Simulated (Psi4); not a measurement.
# B3LYP/6-31G(d) (spherical functions) run of C5H6 (cyclopentadiene)

What is the energy change on altering one bond length of C5H6 (cyclopentadiene) at B3LYP/6-31G* (spherical functions)? 

The results are computed with Psi4 1.11.

**Measured values to compare with.**

From NIST CCCBDB, for the gas: dipole moment 0.42 D.

How close the calculation comes is told below.

**1. The molecule**

C5H6: 11 atoms, total charge 0, spin state singlet. As SMILES, `C1=CCC=C1`. The shape is that of a PBE0-D4/def2-TZVP optimisation.

Bond lengths: C1–C2 1.342 Å, C2–C3 1.493 Å, C3–C4 1.493 Å, C1–C5 1.460 Å, C4–C5 1.342 Å, C1–H6 1.082 Å, C2–H7 1.081 Å, C3–H8 1.098 Å, C3–H9 1.098 Å, C4–H10 1.081 Å, C5–H11 1.082 Å. Some angles: C1–C2–C3 109.1°, C2–C1–C5 109.2°, C2–C3–C4 103.4°, C3–C4–C5 109.1°, C1–C5–C4 109.2°, C1–C2–H7 126.8°, C3–C2–H7 124.1°, C2–C1–H6 126.1°, C5–C1–H6 124.7°, C2–C3–H8 112.0°.

**2. Energy and gradient at B3LYP/6-31G(d) (spherical functions)**

Contents of calc.dat:

```
memory 1600 mb

molecule {
  0 1
  C
  C 1 1.342102
  C 2 1.492525 1 109.07133
  C 3 1.492526 2 103.42467 1 0.03115
  C 4 1.342102 3 109.07015 2 -0.01613
  H 1 1.082399 2 126.12314 3 179.96543
  H 2 1.08126 1 126.81231 6 -0.01179
  H 3 1.097976 2 111.96016 7 59.28818
  H 3 1.098072 8 105.79836 2 122.18419
  H 4 1.081241 5 126.81204 1 179.97972
  H 5 1.082452 4 126.12143 10 0.0085
  symmetry c1
  no_reorient
  no_com
}

set {
  puream true
  e_convergence 1e-09
  d_convergence 1e-08
  scf_type pk
  dft_radial_points 99
  dft_spherical_points 590
}

e, wfn = gradient("b3lyp/6-31G*", return_wfn=True)
oeprop(wfn, "MAYER_INDICES", "LOWDIN_CHARGES", "DIPOLE")
```

Started as:

```console
$ psi4 -n 1 calc.dat calc.out
```

calc.out:

```text
[...]
  Running in c1 symmetry.
[...]
  Nuclear repulsion =  157.413910883216829
[...]
  Multiplicity = 1
[...]
  Nalpha       = 18
  Nbeta        = 18
[...]
    Number of basis functions: 82
[...]
   @RKS iter   1:  -193.76405377450669   -6.21578e-02   9.19822e-03 ADIIS/DIIS
[...]
   @RKS iter  10:  -194.09667988672589   -4.49063e-12   7.23363e-09 DIIS
[...]
    Orbital Energies [Eh]
    ---------------------
    Doubly Occupied:
       1A    -10.178585     2A    -10.170555     3A    -10.170334
       4A    -10.169041     5A    -10.169026     6A     -0.852381
       7A     -0.699171     8A     -0.698531     9A     -0.545784
      10A     -0.524845    11A     -0.509819    12A     -0.432444
      13A     -0.392246    14A     -0.368454    15A     -0.354633
      16A     -0.353820    17A     -0.294460    18A     -0.211585
[...]
  @RKS Final Energy:  -194.09667988672589
   => Energetics <=
    Nuclear Repulsion Energy =            157.4139108832168290
    One-Electron Energy =                -571.7198269461880500
    Two-Electron Energy =                 244.0026308229864753
    DFT Exchange-Correlation Energy =     -23.7933946467411559
    Empirical Dispersion Energy =           0.0000000000000000
    VV10 Nonlocal Energy =                  0.0000000000000000
    Total Energy =                       -194.0966798867258944
[...]
  -Total Gradient:
     Atom            X                  Y                   Z
    ------   -----------------  -----------------  -----------------
       1       -0.000026421312    -0.005555694871     0.005396274300
       2        0.000070876423    -0.006838341460    -0.004976978716
       3       -0.000140531678     0.002514652606    -0.007222288418
       4        0.000034910194     0.008432809782     0.000349467791
       5        0.000047173072     0.001010944679     0.007721342155
       6       -0.000019900030    -0.001511799633     0.001582766232
       7        0.000007681975    -0.001519747581    -0.001424222619
       8        0.001594324937     0.000592840542    -0.001698467690
       9       -0.001544864011     0.000596149856    -0.001701400253
      10       -0.000007031247     0.002088478850    -0.000171667603
      11       -0.000016215363     0.000189613692     0.002144952524
[...]
 Multipole Moments:
 ------------------------------------------------------------------------------------
     Multipole            Electronic (a.u.)      Nuclear  (a.u.)        Total (a.u.)
 ------------------------------------------------------------------------------------
 L = 1.  Multiply by 2.5417464519 to convert [e a0] to [Debye]
 Dipole X            :          0.0003679           -0.0006390           -0.0002711
 Dipole Y            :          0.3462952           -0.4048860           -0.0585908
 Dipole Z            :         -0.9935055            1.1616506            0.1681451
 Magnitude           :                                                    0.1780611
[...]
```

It took 27 s on 1 thread of Intel Xeon Platinum 8488C (Sapphire Rapids), shared host; peak memory 0.99 GiB.

**3. The distorted shape: a single-point energy at B3LYP/6-31G(d) (spherical functions)**

Contents of c5h6.inp:

```
memory 1600 MB

molecule system {
  C     -1.175422     0.394790    -0.096830
  C     -0.712522    -0.025410     1.090770
  C      0.711478    -0.445610     0.938170
  C      0.991378    -0.202810    -0.507630
  C     -0.113922     0.284590    -1.092430
  H     -2.174022     0.759890    -0.299530
  H     -1.259822    -0.064410     2.022470
  H      0.860978    -1.497710     1.214370
  H      1.381578     0.132290     1.588370
  H      1.943078    -0.398010    -0.982230
  H     -0.232600     0.597500    -2.291400
  units angstrom
  symmetry c1
  no_reorient
  no_com
}

set basis 6-31G*
set reference rks
set puream true
set e_convergence 1e-09
set d_convergence 1e-08
set scf_type pk
set dft_radial_points 99
set dft_spherical_points 590

energy("b3lyp")
```

Started as:

```console
$ psi4 -i c5h6.inp -o c5h6.out -n 1
```

c5h6.out:

```text
[...]
  Running in c1 symmetry.
[...]
  Nuclear repulsion =  156.745752892450753
[...]
  Multiplicity = 1
[...]
  Nalpha       = 18
  Nbeta        = 18
[...]
    Number of basis functions: 82
[...]
   @RKS iter   1:  -193.74210711176929   -9.10945e-02   9.30614e-03 DIIS/ADIIS
[...]
   @RKS iter  12:  -194.08434795213674   -1.53477e-12   3.37725e-09 DIIS
[...]
    Orbital Energies [Eh]
    ---------------------
    Doubly Occupied:
       1A    -10.186144     2A    -10.180457     3A    -10.172749
       4A    -10.170814     5A    -10.170788     6A     -0.853852
       7A     -0.700425     8A     -0.695550     9A     -0.545388
      10A     -0.520225    11A     -0.499739    12A     -0.433910
      13A     -0.388305    14A     -0.369967    15A     -0.355697
      16A     -0.346448    17A     -0.295795    18A     -0.212845
[...]
  @RKS Final Energy:  -194.08434795213674
   => Energetics <=
    Nuclear Repulsion Energy =            156.7457528924507528
    One-Electron Energy =                -570.3820165604186059
    Two-Electron Energy =                 243.3022920038581276
    DFT Exchange-Correlation Energy =     -23.7503762880270131
    Empirical Dispersion Energy =           0.0000000000000000
    VV10 Nonlocal Energy =                  0.0000000000000000
    Total Energy =                       -194.0843479521367385
[...]
 Multipole Moments:
 ------------------------------------------------------------------------------------
     Multipole            Electronic (a.u.)      Nuclear  (a.u.)        Total (a.u.)
 ------------------------------------------------------------------------------------
 L = 1.  Multiply by 2.5417464519 to convert [e a0] to [Debye]
 Dipole X            :          2.5219442           -2.4091551            0.1127891
 Dipole Y            :          0.7497134           -0.8260938           -0.0763804
 Dipole Z            :         -5.9563911            6.1309330            0.1745419
 Magnitude           :                                                    0.2214051
[...]
```

Run time: 23 s. Hardware: 1 thread of Intel Xeon Platinum 8488C (Sapphire Rapids), shared host; peak memory 0.98 GiB.

**4. Results**

Level: B3LYP/6-31G* (spherical functions).

| quantity | value |
| --- | --- |
| first shape: total energy | -194.09668 Eh |
| first shape: dipole moment | 0.45 D |
| first shape: HOMO energy | -5.76 eV |
| first shape: LUMO energy | -0.23 eV |
| first shape: HOMO–LUMO gap | 5.53 eV |
| first shape: largest force on an atom | 0.435 eV/Å |
| distorted shape: total energy | -194.08435 Eh |
| distorted shape: dipole moment | 0.56 D |
| distorted shape: HOMO energy | -5.79 eV |
| distorted shape: LUMO energy | -0.25 eV |
| distorted shape: HOMO–LUMO gap | 5.54 eV |
| energy change with the C5–H11 bond stretched from 1.082 to 1.245 Å | 0.336 eV |

With the C5–H11 bond stretched from 1.082 to 1.245 Å the energy rises by 0.34 eV (7.7 kcal/mol). The first shape isn't relaxed at this level, so the change isn't measured from a minimum. The largest force (first shape) is 0.43 eV/Å: the shape isn't a stationary point for this species at this level. The measured dipole moment is 0.42 D (NIST CCCBDB); the computed value is 0.03 D (8 %) too high.
